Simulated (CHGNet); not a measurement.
# Zinc-blende AgI (metastable phase)

Calculation: the machine-learned potential CHGNet-r²SCAN (trained on r²SCAN data).

Cell: relaxed at this level.

```json
{
  "lattice_parameter_a": "6.572 Å",
  "volume_per_atom": "35.48 Å³/atom"
}
```

Measured, for comparison: lattice constant a 6.499 Å, equilibrium volume per atom 34.31 Å³/atom (temperature not stated, not corrected to a static lattice; as tabulated in Jana et al. (2018), arXiv:1803.03840). Computed (rounded) less measured: lattice constant a +1.1 %, equilibrium volume per atom +3.4 %.

A machine-learned potential is trained on density-functional data: it inherits that level's misses and adds fitting errors of its own.

Note: the model's elastic tensor is not positive definite here.
